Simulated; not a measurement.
# CHSi2 (doublet): one geometry, many settings at a displaced geometry (v2)

Aim: run CHSi2 (doublet) at one geometry under a spread of methods and options, and see what each costs and gives.

Method: the settings change from run to run; program: unnamed code, Gaussian basis.

21 further runs of the same task are left out: 7 that didn't finish, 14 set aside as unsound or not needed.

## Step 1: The system

The geometry is a PBE0/def2-TZVP stationary point (not a proven minimum) with its atoms shifted at random (size 0.100 Å).

4 atoms, charge 0, spin multiplicity 2.

Atoms are counted from 1 here; the program's logs count them from 0.

Bond lengths: C1–Si2 1.794 Å, C1–Si3 1.755 Å, C1–H4 1.165 Å, Si2–Si3 2.437 Å. Angles: Si2–C1–Si3 86.7°, Si2–C1–H4 135.4°, Si3–C1–H4 137.3°, C1–Si2–Si3 46.0°, C1–Si3–Si2 47.3°.

## Step 2: BCCD(T)/STO-3G

in.yaml

```yaml
crystal:
  periodic: [false, false, false]
  atoms:
    - {symbol: C, position_ang: [0.102825, -1.025785, -0.006407]}
    - {symbol: Si, position_ang: [-0.062049, 0.274856, 1.218894]}
    - {symbol: Si, position_ang: [0.014571, 0.242432, -1.216700]}
    - {symbol: H, position_ang: [0.097680, -2.190485, 0.015221]}
basis:
  gaussian: {orbitals: STO-3G}
magnetization: {spin_polarized: false, initial_magnetization: 1}
hamiltonian: {xc: {name: r2SCAN}}
correlation: {method: bccd_t, electrons: all, diis_vectors: 12}
scf: {lower_state_search: off}
output: {forces: true}
```

Launch:

```bash
$ dft run in.yaml --threads 1 --pin off --events-out ev --progress --plain --max-ram 2393MiB
```

Standard output, shortened:

```text
Functional definition: r2SCAN
  name "r2SCAN"
  cite "Furness, Kaplan, Ning, Perdew & Sun, J. Phys. Chem. Lett. 11, 8208 (2020) doi:10.1021/acs.jpclett.0c02405"
  cite "Furness, Kaplan, Ning, Perdew & Sun, J. Phys. Chem. Lett. 11, 9248 (2020) doi:10.1021/acs.jpclett.0c03077"
  parent r2scan
[...]
271 factors; integrals over basis functions are off by at most 3.1e-5 eV
[...]
mean field -16606.50021672 eV, -610.2776266743 hartree, gradient 5.0e-6 eV, S^2 0.750000; 0 other end points of the search recorded, 0 dependent functions left out
reference -16571.95372968 eV, -609.0080666921 hartree; 18, 17 occupied and 6, 7 virtual orbitals, 271 factors
second order -4.51936445 eV of doubles, -0.26306648 eV of singles
cycle   1  -4.76558848 eV  change    1.4e-2 eV  update   8.4e-2
[...]
cycle  17  -5.06913683 eV  change    5.2e-7 eV  update   7.7e-7
perturbative correction -0.21989665 eV, -0.0080810529 hartree
[...]
Total energy: -16577.24276316 eV, -609.2024350875 hartree
Atom 0 at     0.102825    -1.025785    -0.006407 Å, force    -0.321946    -1.701538     0.370287 eV/Å
Atom 1 at    -0.062049     0.274856     1.218894 Å, force     0.140301    -0.361105    -1.405217 eV/Å
Atom 2 at     0.014571     0.242432    -1.216700 Å, force     0.026787     0.154481     1.004928 eV/Å
Atom 3 at     0.097680    -2.190485     0.015221 Å, force     0.154858     1.908162     0.030002 eV/Å
Dipole moment:    -0.015022    -0.001918     0.003767 e Å
Checks for a lower state left out: starts, cluster_reference, orbital_swaps, neighbouring_geometries, increment
```

Wall time 15 s (1 thread of Intel Xeon at 2.50GHz, shared host).

From the report: correlation -5.2890 eV; largest double amplitude 0.14.

## Step 3: CCSD(T) on ROHF/6-31G

in.yaml, as its differences from that of step 2:

```diff
@@ -8,7 +8,5 @@
 basis:
-  gaussian: {orbitals: STO-3G}
+  gaussian: {orbitals: 6-31G}
 magnetization: {spin_polarized: false, initial_magnetization: 1}
-hamiltonian: {xc: {name: r2SCAN}}
-correlation: {method: bccd_t, electrons: all, diis_vectors: 12}
+correlation: {method: ccsd_t, electrons: outside_noble_gas}
 scf: {lower_state_search: off}
-output: {forces: true}
```

Same command.

Standard output, shortened:

```text
Functional definition: HF
  name "HF"
  cite "Fock, Z. Phys. 61, 126 (1930) doi:10.1007/BF01340294"
  parent pbe
[...]
439 factors; integrals over basis functions are off by at most 2.6e-4 eV
[...]
mean field -16764.93103566 eV, -616.0998518821 hartree, gradient 4.8e-6 eV, S^2 0.750000; 0 other end points of the search recorded, 0 dependent functions left out
11 core orbitals not correlated: weight in the atoms' cores, before any rotation towards them, 1.000 or more for the frozen orbitals, at most 0.000 for the correlated occupied ones
reference -16764.93103566 eV, -616.0998518821 hartree; 7, 6 occupied and 19, 20 virtual orbitals, 439 factors
second order -4.91763116 eV of doubles, -0.05067732 eV of singles
cycle   1  -5.17226688 eV  change   -2.0e-1 eV  update   8.8e-2
[...]
cycle  14  -5.49995909 eV  change   -1.7e-6 eV  update   6.5e-6
perturbative correction -0.26504913 eV, -0.0097403760 hartree
Total energy: -16770.69604389 eV, -616.3117120268 hartree
Checks for a lower state left out: stability, starts, cluster_reference, orbital_swaps, neighbouring_geometries, increment
```

Run time: 2.1 s. Hardware: 1 thread of Intel Xeon at 2.50GHz, shared host.

From the report: correlation -5.7650 eV; T1 0.022; largest double amplitude 0.11.

## Step 4: CCSD(T)/cc-pVDZ

in.yaml, as its differences from that of step 3:

```diff
@@ -8,5 +8,6 @@
 basis:
-  gaussian: {orbitals: 6-31G}
+  gaussian: {orbitals: cc-pVDZ}
 magnetization: {spin_polarized: false, initial_magnetization: 1}
-correlation: {method: ccsd_t, electrons: outside_noble_gas}
-scf: {lower_state_search: off}
+hamiltonian: {xc: {name: r2SCAN}}
+correlation: {method: ccsd_t, electrons: outside_noble_gas, diis_vectors: 4}
+output: {forces: true}
```

Launched as before.

Standard output, shortened:

```text
Functional definition: r2SCAN
  name "r2SCAN"
  cite "Furness, Kaplan, Ning, Perdew & Sun, J. Phys. Chem. Lett. 11, 8208 (2020) doi:10.1021/acs.jpclett.0c02405"
  cite "Furness, Kaplan, Ning, Perdew & Sun, J. Phys. Chem. Lett. 11, 9248 (2020) doi:10.1021/acs.jpclett.0c03077"
  parent r2scan
[...]
547 factors; integrals over basis functions are off by at most 1.1e-3 eV
[...]
mean field -16803.06937997 eV, -617.5014101844 hartree, gradient 3.7e-6 eV, S^2 0.750000; 1 other end points of the search recorded, 0 dependent functions left out
[...]
11 core orbitals not correlated: weight in the atoms' cores, before any rotation towards them, 1.000 or more for the frozen orbitals, at most 0.000 for the correlated occupied ones
reference -16767.40186689 eV, -616.1906532549 hartree; 7, 6 occupied and 37, 38 virtual orbitals, 547 factors
second order -8.20303741 eV of doubles, -0.30529031 eV of singles
cycle   1  -8.53146292 eV  change   -2.5e-2 eV  update   9.6e-2
[...]
cycle  18  -8.94655468 eV  change    6.3e-8 eV  update   4.4e-7
perturbative correction -0.48444143 eV, -0.0178028943 hartree
[...]
Total energy: -16776.83286300 eV, -616.5372359696 hartree
Atom 0 at     0.102825    -1.025785    -0.006407 Å, force    -0.134957    -2.973299     0.420262 eV/Å
Atom 1 at    -0.062049     0.274856     1.218894 Å, force    -0.003311     0.319790     0.724615 eV/Å
Atom 2 at     0.014571     0.242432    -1.216700 Å, force     0.012398     0.827913    -1.170034 eV/Å
Atom 3 at     0.097680    -2.190485     0.015221 Å, force     0.125870     1.825596     0.025157 eV/Å
Dipole moment:    -0.010562    -0.180225     0.002302 e Å
```

It took 36 s on 1 thread of Intel Xeon at 2.50GHz, shared host.

From the report: correlation -9.4310 eV; T1 0.018; largest double amplitude 0.09. The orbitals are Kohn-Sham ones, so correlation energy and T1 don't compare with those on Hartree-Fock orbitals.

## Step 5: CCSDTQ on ROHF/STO-3G

in.yaml, as its differences from that of step 4:

```diff
@@ -8,6 +8,4 @@
 basis:
-  gaussian: {orbitals: cc-pVDZ}
+  gaussian: {orbitals: STO-3G}
 magnetization: {spin_polarized: false, initial_magnetization: 1}
-hamiltonian: {xc: {name: r2SCAN}}
-correlation: {method: ccsd_t, electrons: outside_noble_gas, diis_vectors: 4}
-output: {forces: true}
+correlation: {method: ccsdtq, electrons: valence, diis_vectors: 4}
```

Same command.

Standard output, shortened:

```text
Functional definition: HF
  name "HF"
  cite "Fock, Z. Phys. 61, 126 (1930) doi:10.1007/BF01340294"
  parent pbe
[...]
432 factors; integrals over basis functions are off by at most 3.6e-8 eV
[...]
mean field -16572.20781631 eV, -609.0174042034 hartree, gradient 6.8e-7 eV, S^2 0.750000; 5 other end points of the search recorded, 0 dependent functions left out
[...]
determinant -16572.20781631 eV, -609.0174042034 hartree, with singles and doubles -16576.89626667 eV, -609.1897015763 hartree
determinant -16570.57954499 eV, -608.9575663363 hartree, with singles and doubles -16574.59325284 eV, -609.1050673789 hartree
determinant -16570.05055340 eV, -608.9381262536 hartree, with singles and doubles -16575.29088400 eV, -609.1307048515 hartree
determinant -16569.51653837 eV, -608.9185015635 hartree, with singles and doubles -16574.29075830 eV, -609.0939509099 hartree
11 core orbitals not correlated: weight in the atoms' cores, before any rotation towards them, 1.000 or more for the frozen orbitals, at most 0.000 for the correlated occupied ones
reference -16572.20781631 eV, -609.0174042034 hartree; 7, 6 occupied and 6, 7 virtual orbitals, 432 factors
second order -4.11206915 eV of doubles, -0.05257264 eV of singles
cycle   1  -4.37010964 eV  change   -2.0e-1 eV  update   1.0e-1
[...]
cycle  23  -4.95834928 eV  change    5.0e-7 eV  update   1.4e-6
Total energy: -16577.16616559 eV, -609.1996201787 hartree
```

Run time: 84 s. Hardware: 1 thread of Intel Xeon at 2.50GHz, shared host.

From the report: correlation -4.9583 eV; T1 0.020; largest double amplitude 0.15.

## Step 6: CASCI(5,6)/STO-3G

in.yaml, as its differences from that of step 5:

```diff
@@ -10,2 +10,4 @@
 magnetization: {spin_polarized: false, initial_magnetization: 1}
-correlation: {method: ccsdtq, electrons: valence, diis_vectors: 4}
+correlation: {active_space: {window: {electrons: 5, orbitals: 6}, fixed_orbitals: true}}
+accuracy: high
+output: {forces: true}
```

Same command.

Standard output, shortened:

```text
Functional definition: HF
  name "HF"
  cite "Fock, Z. Phys. 61, 126 (1930) doi:10.1007/BF01340294"
  parent pbe
[...]
446 factors; integrals over basis functions are off by at most 3.5e-9 eV
[...]
mean field -16572.20781632 eV, -609.0174042039 hartree, gradient 3.7e-8 eV, S^2 0.750000; 2 other end points of the search recorded, 0 dependent functions left out
reference -16572.20781632 eV, -609.0174042039 hartree; 18, 17 occupied and 6, 7 virtual orbitals, 446 factors
state -16573.63770054 eV, -609.0699514798 hartree
[...]
Total energy: -16573.63770054 eV, -609.0699514798 hartree
Atom 0 at     0.102825    -1.025785    -0.006407 Å, force    -0.642351    -1.880350     0.456573 eV/Å
Atom 1 at    -0.062049     0.274856     1.218894 Å, force     0.262721    -0.967253    -1.947122 eV/Å
Atom 2 at     0.014571     0.242432    -1.216700 Å, force     0.114375    -0.396986     1.493687 eV/Å
Atom 3 at     0.097680    -2.190485     0.015221 Å, force     0.265255     3.244588    -0.003138 eV/Å
Dipole moment:    -0.015888    -0.023620     0.009820 e Å
```

Wall time 2 s (1 thread of Intel Xeon at 2.50GHz, shared host).

From the report: 300 determinants; active occupations 1.99, 1.87, 0.97, 0.09, 0.04, 0.04.

## Step 7: BCCD(T)/6-31G*

in.yaml

```yaml
crystal:
  periodic: [false, false, false]
  atoms:
    - {symbol: C, position_ang: [0.102825, -1.025785, -0.006407]}
    - {symbol: Si, position_ang: [-0.062049, 0.274856, 1.218894]}
    - {symbol: Si, position_ang: [0.014571, 0.242432, -1.216700]}
    - {symbol: H, position_ang: [0.097680, -2.190485, 0.015221]}
basis:
  gaussian: {orbitals: "6-31G*"}
magnetization: {spin_polarized: true, initial_magnetization: 1}
hamiltonian: {xc: {name: r2SCAN}}
correlation: {method: bccd_t, electrons: outside_noble_gas, diis_vectors: 4}
scf: {omitted_lower_state_checks: [cluster_reference]}
```

Launched as before.

Standard output, shortened:

```text
Functional definition: r2SCAN
  name "r2SCAN"
  cite "Furness, Kaplan, Ning, Perdew & Sun, J. Phys. Chem. Lett. 11, 8208 (2020) doi:10.1021/acs.jpclett.0c02405"
  cite "Furness, Kaplan, Ning, Perdew & Sun, J. Phys. Chem. Lett. 11, 9248 (2020) doi:10.1021/acs.jpclett.0c03077"
  parent r2scan
[...]
506 factors; integrals over basis functions are off by at most 9.8e-4 eV
[...]
mean field -16802.15739898 eV, -617.4678955013 hartree, gradient 7.3e-6 eV, S^2 0.760971; 1 other end points of the search recorded, 0 dependent functions left out
11 core orbitals not correlated: weight in the atoms' cores, before any rotation towards them, 1.000 or more for the frozen orbitals, at most 0.000 for the correlated occupied ones
reference -16766.47218474 eV, -616.1564880662 hartree; 7, 6 occupied and 37, 38 virtual orbitals, 506 factors
second order -7.79740843 eV of doubles, -0.22963446 eV of singles
cycle   1  -8.03022644 eV  change   -7.6e-3 eV  update   9.6e-2
[...]
cycle  14  -8.42529961 eV  change    2.4e-6 eV  update   1.4e-5
perturbative correction -0.46264903 eV, -0.0170020383 hartree
Total energy: -16775.36013339 eV, -616.4831141544 hartree
Checks for a lower state left out: cluster_reference
```

It took 15 s on 1 thread of Intel Xeon at 2.50GHz, shared host.

From the report: ⟨S²⟩ of the determinant 0.761 (pure doublet: 0.75); correlation -8.8879 eV; largest double amplitude 0.09.

## Step 8: BCCD(T) on ROHF/STO-3G

in.yaml

```yaml
crystal:
  periodic: [false, false, false]
  atoms:
    - {symbol: C, position_ang: [0.102825, -1.025785, -0.006407]}
    - {symbol: Si, position_ang: [-0.062049, 0.274856, 1.218894]}
    - {symbol: Si, position_ang: [0.014571, 0.242432, -1.216700]}
    - {symbol: H, position_ang: [0.097680, -2.190485, 0.015221]}
basis:
  gaussian: {orbitals: STO-3G}
magnetization: {spin_polarized: false, initial_magnetization: 1}
correlation: {method: bccd_t, electrons: all}
```

Launched as before.

Standard output, shortened:

```text
Functional definition: HF
  name "HF"
  cite "Fock, Z. Phys. 61, 126 (1930) doi:10.1007/BF01340294"
  parent pbe
[...]
271 factors; integrals over basis functions are off by at most 3.1e-5 eV
[...]
mean field -16572.20773631 eV, -609.0174012634 hartree, gradient 7.4e-7 eV, S^2 0.750000; 5 other end points of the search recorded, 0 dependent functions left out
[...]
determinant -16572.20773631 eV, -609.0174012634 hartree, with singles and doubles -16577.03235368 eV, -609.1947026817 hartree
determinant -16570.57940905 eV, -608.9575613406 hartree, with singles and doubles -16574.72725491 eV, -609.1099918644 hartree
determinant -16570.05047979 eV, -608.9381235486 hartree, with singles and doubles -16575.42199949 eV, -609.1355232566 hartree
determinant -16569.51641593 eV, -608.9184970637 hartree, with singles and doubles -16574.41965930 eV, -609.0986879340 hartree
reference -16572.20773631 eV, -609.0174012634 hartree; 18, 17 occupied and 6, 7 virtual orbitals, 271 factors
second order -4.27031975 eV of doubles, -0.05282719 eV of singles
cycle   1  -4.81916496 eV  change    5.5e-3 eV  update   1.4e-2
[...]
cycle  10  -4.81512800 eV  change    9.0e-6 eV  update   2.1e-5
perturbative correction -0.21989338 eV, -0.0080809326 hartree
Total energy: -16577.24275768 eV, -609.2024348862 hartree
```

It took 6 s on 1 thread of Intel Xeon at 2.50GHz, shared host.

From the report: correlation -5.0350 eV; largest double amplitude 0.14.

## Step 9: CCSD(T) on ROHF/def2-SVP

in.yaml, as its differences from that of step 8:

```diff
@@ -8,4 +8,6 @@
 basis:
-  gaussian: {orbitals: STO-3G}
+  gaussian: {orbitals: def2-SVP}
 magnetization: {spin_polarized: false, initial_magnetization: 1}
-correlation: {method: bccd_t, electrons: all}
+correlation: {method: ccsd_t, electrons: outside_noble_gas, diis_vectors: 12}
+scf: {lower_state_search: off}
+output: {forces: true}
```

The command is unchanged.

Standard output, shortened:

```text
Functional definition: HF
  name "HF"
  cite "Fock, Z. Phys. 61, 126 (1930) doi:10.1007/BF01340294"
  parent pbe
[...]
531 factors; integrals over basis functions are off by at most 8.6e-4 eV
[...]
mean field -16761.83935164 eV, -615.9862345899 hartree, gradient 1.5e-6 eV, S^2 0.750000; 0 other end points of the search recorded, 0 dependent functions left out
11 core orbitals not correlated: weight in the atoms' cores, before any rotation towards them, 1.000 or more for the frozen orbitals, at most 0.000 for the correlated occupied ones
reference -16761.83935164 eV, -615.9862345899 hartree; 7, 6 occupied and 37, 38 virtual orbitals, 531 factors
second order -7.68945469 eV of doubles, -0.06454339 eV of singles
cycle   1  -8.14357651 eV  change   -3.9e-1 eV  update   9.6e-2
[...]
cycle  17  -8.55544613 eV  change    1.2e-6 eV  update   8.0e-7
perturbative correction -0.44815652 eV, -0.0164694484 hartree
[...]
Total energy: -16770.84295429 eV, -616.3171108844 hartree
Atom 0 at     0.102825    -1.025785    -0.006407 Å, force    -0.189011    -2.462228     0.411433 eV/Å
Atom 1 at    -0.062049     0.274856     1.218894 Å, force     0.038137     0.024121     0.280475 eV/Å
Atom 2 at     0.014571     0.242432    -1.216700 Å, force     0.026974     0.529097    -0.715266 eV/Å
Atom 3 at     0.097680    -2.190485     0.015221 Å, force     0.123900     1.909011     0.023358 eV/Å
Dipole moment:    -0.013146    -0.176730     0.002621 e Å
Checks for a lower state left out: starts, cluster_reference, orbital_swaps, neighbouring_geometries, increment
```

It took 17 s on 1 thread of Intel Xeon at 2.50GHz, shared host.

From the report: correlation -9.0036 eV; T1 0.023; largest double amplitude 0.09.

## Step 10: HF/cc-pVDZ

in.yaml

```yaml
crystal:
  periodic: [false, false, false]
  atoms:
    - {symbol: C, position_ang: [0.102825, -1.025785, -0.006407]}
    - {symbol: Si, position_ang: [-0.062049, 0.274856, 1.218894]}
    - {symbol: Si, position_ang: [0.014571, 0.242432, -1.216700]}
    - {symbol: H, position_ang: [0.097680, -2.190485, 0.015221]}
basis:
  gaussian: {orbitals: cc-pVDZ, fitting: {mean_field: def2-universal-jkfit}}
magnetization: {spin_polarized: true, initial_magnetization: 1}
hamiltonian: {xc: hf}
scf: {lower_state_search: full}
output: {orbitals: {seedname: orbitals}}
```

Launched as before.

Standard output, shortened:

```text
Functional definition: HF
  name "HF"
  cite "Fock, Z. Phys. 61, 126 (1930) doi:10.1007/BF01340294"
  parent pbe
[...]
349 factors; integrals over basis functions are off by at most 2.9e-1 eV
[...]
mean field -16767.95455966 eV, -616.2109643398 hartree, gradient 2.4e-5 eV, S^2 0.800529; 6 other end points of the search recorded, 0 dependent functions left out
reference -16767.95455966 eV, -616.2109643398 hartree; 18, 17 occupied and 37, 38 virtual orbitals, 349 factors
Total energy: -16767.95455966 eV, -616.2109643398 hartree
```

It took 7 s on 1 thread of Intel Xeon at 2.50GHz, shared host.

From the report: ⟨S²⟩ of the determinant 0.801 (pure doublet: 0.75).

## Step 11: The runs in one table

Where basis and cores are those of an earlier UCCSDT(Q)/cc-pVDZ run (-16776.9734 eV), and the state is the same kind, the miss against it is given.

```tsv
level	correlated	functions	energy (eV)	from UCCSDT(Q) (meV)	time
BCCD(T)/STO-3G (on r2SCAN orbitals)	all	24	-16577.2428		15 s
CCSD(T) on ROHF/6-31G	outside noble gas	37	-16770.6960		2.1 s
CCSD(T)/cc-pVDZ (on r2SCAN orbitals)	outside noble gas	55	-16776.8329	140.5	36 s
CCSDTQ on ROHF/STO-3G	valence	24	-16577.1662		84 s
CASCI(5,6)/STO-3G		24	-16573.6377		2 s
BCCD(T)/6-31G* (on r2SCAN orbitals)	outside noble gas	55	-16775.3601		15 s
BCCD(T) on ROHF/STO-3G	all	24	-16577.2428		6 s
CCSD(T) on ROHF/def2-SVP	outside noble gas	55	-16770.8430		17 s
HF/cc-pVDZ		55	-16767.9546	9018.8	7 s
```

## Step 12: Summary of results

```
quantity                        value
    runs                            9
quickest       CASCI(5,6)/STO-3G, 2 s
 slowest  CCSDTQ on ROHF/STO-3G, 84 s
```

Total energies in different bases, with other cores or another treatment of relativity can't be set against each other. CCSDTQ on ROHF/STO-3G took 42 times as long as CASCI(5,6)/STO-3G; the jobs differ in more than the method. Hartree-Fock, CASSCF and CASCI lack dynamic correlation by design. Cores frozen from Kohn-Sham orbitals shift the total energy.
